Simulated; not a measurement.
# LiPH₂+ (quartet): one geometry, many settings

Aim: run LiPH₂+ (quartet) at one geometry under a spread of methods and options, and see what each costs and gives.

Computed with an electronic-structure code, Gaussian basis. Level: the settings change from run to run.

28 further runs of the same task are left out: 12 for a known fault of the program, 1 for a mislabelled method, 5 that didn't finish, 10 set aside as unsound or not needed.

**1. What is computed**

The geometry is a PBE0/def2-TZVP stationary point (not a proven minimum) of the parent state, kept for this charge and spin.

4 atoms, charge 1, spin multiplicity 4.

Atoms are counted from 1 here; the program's logs count them from 0.

Bond lengths: P1–H3 1.430 Å, P1–H4 1.420 Å. Angles: H3–P1–H4 93.2°.

As a file:

```
P     0.0000    0.0273    0.4890
Li    0.0000   -0.0011   -2.5774
H     0.0000    0.5043    1.8369
H     0.0000   -1.3360    0.8868
```

**2. NEVPT2(7,5)/6-31G**

in.yaml reads:

```yaml
crystal:
  periodic: [false, false, false]
  atoms:
    - {symbol: P, position_ang: [0.000000, 0.027316, 0.488956]}
    - {symbol: Li, position_ang: [0.000000, -0.001113, -2.577448]}
    - {symbol: H, position_ang: [0.000000, 0.504297, 1.836882]}
    - {symbol: H, position_ang: [0.000000, -1.336050, 0.886751]}
basis:
  gaussian: {orbitals: 6-31G}
total_charge: 1
magnetization: {spin_polarized: false, initial_magnetization: 3}
correlation: {method: sc_nevpt2, electrons: outside_noble_gas, active_space: {window: {electrons: 7, orbitals: 5}, states: [{multiplicity: 4, weights: [0.5, 0.5]}]}}
scf: {lower_state_search: full}
```

Launch:

```bash
dft run in.yaml --threads 1 --pin off --events-out ev --progress --plain --max-ram 2393MiB
```

Standard output:

```text
Functional definition: HF
  name "HF"
  cite "Fock, Z. Phys. 61, 126 (1930) doi:10.1007/BF01340294"
  parent pbe
  exchange = exact_x
  correlation = 0
535 factors; integrals over basis functions are off by at most 1.4e-7 eV
mean field evaluation 1: about -9492.6783 eV, gradient 6.0e0 eV
mean field evaluation 2: about -9492.7656 eV, gradient 6.2e0 eV
mean field evaluation 4: about -9493.3173 eV, gradient 5.4e-1 eV
mean field evaluation 8: about -9493.3288 eV, gradient 1.6e-1 eV
mean field evaluation 16: about -9493.3300 eV, gradient 2.8e-6 eV
mean field evaluation 32: about -9481.0497 eV, gradient 3.4e1 eV
mean field evaluation 64: about -9493.3300 eV, gradient 4.7e-4 eV
mean field evaluation 96: about -9493.3219 eV, gradient 4.1e-1 eV
mean field -9493.32997708 eV, -348.8734418476 hartree, gradient 2.8e-6 eV, S^2 3.750000; 7 other end points of the search recorded, 0 dependent functions left out
reference -9493.32997708 eV, -348.8734418476 hartree; 11, 8 occupied and 15, 18 virtual orbitals, 535 factors
state -9493.13423310 eV, -348.8662483890 hartree
state -9490.16427198 eV, -348.7571043310 hartree
state -9493.13423310 eV, -348.8662483890 hartree; corrected -9494.22253510 eV, -348.9062427498 hartree
state -9490.16427198 eV, -348.7571043310 hartree; corrected -9491.40104465 eV, -348.8025548883 hartree
Total energy: -9492.81178988 eV, -348.8543988190 hartree
```

It took 0.45 s on 1 thread of Intel Xeon Platinum 8488C, shared host.

From the report: 6 determinants; active occupations (of the averaged states) 2.00, 1.50, 1.50, 1.00, 1.00.

**3. HF/def2-SVP**

in.yaml reads:

```yaml
crystal:
  periodic: [false, false, false]
  atoms:
    - {symbol: P, position_ang: [0.000000, 0.027316, 0.488956]}
    - {symbol: Li, position_ang: [0.000000, -0.001113, -2.577448]}
    - {symbol: H, position_ang: [0.000000, 0.504297, 1.836882]}
    - {symbol: H, position_ang: [0.000000, -1.336050, 0.886751]}
basis:
  gaussian: {orbitals: def2-SVP}
total_charge: 1
magnetization: {spin_polarized: true, initial_magnetization: 3}
hamiltonian: {xc: hf}
output: {orbitals: {seedname: orbitals}}
```

The command is unchanged.

Standard output:

```text
Functional definition: HF
  name "HF"
  cite "Fock, Z. Phys. 61, 126 (1930) doi:10.1007/BF01340294"
  parent pbe
  exchange = exact_x
  correlation = 0
393 factors; integrals over basis functions are off by at most 1.2e-3 eV
mean field evaluation 1: about -9490.9290 eV, gradient 8.4e0 eV
mean field evaluation 2: about -9490.9529 eV, gradient 8.4e0 eV
mean field evaluation 4: about -9491.9314 eV, gradient 1.4e0 eV
mean field evaluation 8: about -9492.0150 eV, gradient 2.8e-1 eV
mean field -9492.02193395 eV, -348.8253721491 hartree, gradient 2.3e-5 eV, S^2 3.757839; 0 other end points of the search recorded, 0 dependent functions left out
reference -9492.02193395 eV, -348.8253721491 hartree; 11, 8 occupied and 26, 29 virtual orbitals, 393 factors
Total energy: -9492.02193395 eV, -348.8253721491 hartree
```

Run time: 0.18 s. Hardware: 1 thread of Intel Xeon Platinum 8488C, shared host.

From the report: ⟨S²⟩ of the determinant 3.758 (pure quartet: 3.75).

**4. BCCD on ROHF/6-31G***

in.yaml: that of step 3 with these lines changed.

```diff
@@ -8,6 +8,6 @@
 basis:
-  gaussian: {orbitals: def2-SVP}
+  gaussian: {orbitals: "6-31G*"}
 total_charge: 1
-magnetization: {spin_polarized: true, initial_magnetization: 3}
-hamiltonian: {xc: hf}
-output: {orbitals: {seedname: orbitals}}
+magnetization: {spin_polarized: false, initial_magnetization: 3}
+correlation: {method: bccd, electrons: outside_noble_gas}
+output: {forces: true}
```

Same command.

Standard output:

```text
Functional definition: HF
  name "HF"
  cite "Fock, Z. Phys. 61, 126 (1930) doi:10.1007/BF01340294"
  parent pbe
  exchange = exact_x
  correlation = 0
370 factors; integrals over basis functions are off by at most 9.4e-4 eV
mean field evaluation 1: about -9493.7345 eV, gradient 7.7e0 eV
mean field evaluation 2: about -9493.7739 eV, gradient 7.7e0 eV
mean field evaluation 4: about -9494.4491 eV, gradient 8.7e-1 eV
mean field evaluation 8: about -9494.4633 eV, gradient 2.7e-1 eV
mean field evaluation 16: about -9494.3070 eV, gradient 2.3e0 eV
mean field evaluation 32: about -9492.3483 eV, gradient 4.8e0 eV
mean field evaluation 64: about -9491.5492 eV, gradient 2.2e0 eV
mean field evaluation 96: about -9491.8436 eV, gradient 9.4e-2 eV
mean field -9494.46655827 eV, -348.9152104358 hartree, gradient 3.2e-6 eV, S^2 3.750000; 5 other end points of the search recorded, 0 dependent functions left out
mean field evaluation 128: about -9493.6880 eV, gradient 3.4e0 eV
determinant -9494.46655827 eV, -348.9152104358 hartree, with singles and doubles -9497.07189513 eV, -349.0109547997 hartree
determinant -9493.09849651 eV, -348.8649350936 hartree, with singles and doubles -9495.79180123 eV, -348.9639122164 hartree
determinant -9491.84388255 eV, -348.8188288808 hartree, with singles and doubles -9494.38619028 eV, -348.9122569665 hartree
determinant -9491.46471847 eV, -348.8048948580 hartree, with singles and doubles -9494.69502832 eV, -348.9236065554 hartree
6 core orbitals not correlated: weight in the atoms' cores, before any rotation towards them, 1.000 or more for the frozen orbitals, at most 0.000 for the correlated occupied ones
reference -9494.46655827 eV, -348.9152104358 hartree; 5, 2 occupied and 27, 30 virtual orbitals, 370 factors
second order -1.95798353 eV of doubles, -0.04774984 eV of singles
cycle   1  -2.61074964 eV  change   -4.9e-2 eV  update   1.1e-2
cycle   2  -2.61243899 eV  change   -1.7e-3 eV  update   4.2e-3
cycle   3  -2.61387024 eV  change   -1.4e-3 eV  update   2.2e-3
cycle   4  -2.61426476 eV  change   -3.9e-4 eV  update   1.4e-3
cycle   5  -2.61420041 eV  change    6.4e-5 eV  update   8.2e-4
cycle   6  -2.61416530 eV  change    3.5e-5 eV  update   4.4e-4
cycle   7  -2.61417943 eV  change   -1.4e-5 eV  update   2.0e-4
cycle   8  -2.61418043 eV  change   -1.0e-6 eV  update   8.6e-5
cycle   9  -2.61417574 eV  change    4.7e-6 eV  update   4.1e-5
cycle  10  -2.61417288 eV  change    2.9e-6 eV  update   2.3e-5
cycle  11  -2.61417293 eV  change   -5.1e-8 eV  update   1.3e-5
cycle  12  -2.61417232 eV  change    6.1e-7 eV  update   7.4e-6
cycle  13  -2.61417201 eV  change    3.1e-7 eV  update   3.6e-6
cycle  14  -2.61417190 eV  change    1.0e-7 eV  update   1.8e-6
cycle  15  -2.61417167 eV  change    2.3e-7 eV  update   9.0e-7
cycle  16  -2.61417163 eV  change    4.1e-8 eV  update   4.8e-7
the calculation of the forces begins
Total energy: -9497.08072990 eV, -349.0112794714 hartree
Atom 0 at     0.000000     0.027316     0.488956 Å, force    -0.000000    -0.610813     0.827013 eV/Å
Atom 1 at     0.000000    -0.001113    -2.577448 Å, force    -0.000000    -0.284488    -0.640537 eV/Å
Atom 2 at     0.000000     0.504297     1.836882 Å, force     0.000000     1.234598     1.156894 eV/Å
Atom 3 at     0.000000    -1.336050     0.886751 Å, force     0.000000    -0.339298    -1.343369 eV/Å
Dipole moment:    -0.000000     0.139094    -0.978104 e Å
```

Wall time 1.7 s (1 thread of Intel Xeon Platinum 8488C, shared host).

From the report: correlation -2.6142 eV; largest double amplitude 0.04.

**5. CCSDT/6-31G**

in.yaml reads:

```yaml
crystal:
  periodic: [false, false, false]
  atoms:
    - {symbol: P, position_ang: [0.000000, 0.027316, 0.488956]}
    - {symbol: Li, position_ang: [0.000000, -0.001113, -2.577448]}
    - {symbol: H, position_ang: [0.000000, 0.504297, 1.836882]}
    - {symbol: H, position_ang: [0.000000, -1.336050, 0.886751]}
basis:
  gaussian: {orbitals: 6-31G, fitting: {mean_field: def2-universal-jkfit}, point_charges: [{charge: 1.00, position_ang: [3.664, -0.878, 0.010]}]}
total_charge: 1
magnetization: {spin_polarized: true, initial_magnetization: 3}
hamiltonian: {xc: {name: B3LYP}}
correlation: {method: ccsdt, electrons: outside_noble_gas}
```

The command is unchanged.

Standard output:

```text
Functional definition: B3LYP
  name "B3LYP"
  cite "Stephens, Devlin, Chabalowski & Frisch, J. Phys. Chem. 98, 11623 (1994) doi:10.1021/j100096a001"
  cite "Becke, Phys. Rev. A 38, 3098 (1988) doi:10.1103/PhysRevA.38.3098"
  cite "Lee, Yang & Parr, Phys. Rev. B 37, 785 (1988) doi:10.1103/PhysRevB.37.785"
  cite "Vosko, Wilk & Nusair, Can. J. Phys. 58, 1200 (1980) doi:10.1139/p80-159"
  parameter a0 = 0.2
  parameter ax = 0.72
  parameter ac = 0.81
  exchange = (1 - a0 - ax)*slater_x + ax*b88_x + a0*exact_x
  correlation = (1 - ac)*vwn_rpa_c + ac*lyp_c
215 factors; integrals over basis functions are off by at most 9.2e-2 eV
mean field evaluation 1: about -9506.8453 eV, gradient 1.1e1 eV
mean field evaluation 2: about -9506.8454 eV, gradient 1.1e1 eV
mean field evaluation 4: about -9509.0399 eV, gradient 1.1e0 eV
mean field evaluation 8: about -9509.0739 eV, gradient 7.3e-2 eV
mean field evaluation 16: about -9509.0742 eV, gradient 1.1e-5 eV
mean field -9509.07423319 eV, -349.4520325878 hartree, gradient 2.3e-6 eV, S^2 3.751233; 3 other end points of the search recorded, 0 dependent functions left out
6 core orbitals not correlated: weight in the atoms' cores, before any rotation towards them, 1.000 or more for the frozen orbitals, at most 0.000 for the correlated occupied ones
reference -9489.93619120 eV, -348.7487225167 hartree; 5, 2 occupied and 15, 18 virtual orbitals, 215 factors
second order -1.12869281 eV of doubles, -0.10363942 eV of singles
cycle   1  -1.54649073 eV  change   -3.2e-1 eV  update   5.8e-2
cycle   2  -1.74278874 eV  change   -2.0e-1 eV  update   3.1e-2
cycle   3  -1.76505112 eV  change   -2.2e-2 eV  update   1.3e-2
cycle   4  -1.76714050 eV  change   -2.1e-3 eV  update   5.4e-3
cycle   5  -1.76401159 eV  change    3.1e-3 eV  update   2.1e-3
cycle   6  -1.76399237 eV  change    1.9e-5 eV  update   1.1e-3
cycle   7  -1.76448908 eV  change   -5.0e-4 eV  update   5.4e-4
cycle   8  -1.76429716 eV  change    1.9e-4 eV  update   3.5e-4
cycle   9  -1.76412308 eV  change    1.7e-4 eV  update   2.0e-4
cycle  10  -1.76422614 eV  change   -1.0e-4 eV  update   9.4e-5
cycle  11  -1.76421513 eV  change    1.1e-5 eV  update   4.6e-5
cycle  12  -1.76420673 eV  change    8.4e-6 eV  update   2.8e-5
cycle  13  -1.76418937 eV  change    1.7e-5 eV  update   1.6e-5
cycle  14  -1.76419063 eV  change   -1.3e-6 eV  update   9.8e-6
cycle  15  -1.76419692 eV  change   -6.3e-6 eV  update   5.3e-6
cycle  16  -1.76419995 eV  change   -3.0e-6 eV  update   2.7e-6
cycle  17  -1.76419999 eV  change   -4.0e-8 eV  update   1.2e-6
cycle  18  -1.76419924 eV  change    7.5e-7 eV  update   6.7e-7
cycle  19  -1.76419894 eV  change    2.9e-7 eV  update   3.2e-7
Total energy: -9491.70039014 eV, -348.8135556320 hartree
```

It took 1.3 s on 1 thread of Intel Xeon Platinum 8488C, shared host.

From the report: ⟨S²⟩ of the determinant 3.751 (pure quartet: 3.75); correlation -1.7642 eV; T1 0.045; largest double amplitude 0.04. The orbitals are Kohn-Sham ones, so correlation energy and T1 don't compare with those on Hartree-Fock orbitals.

(Continued in part 2 of 2.)
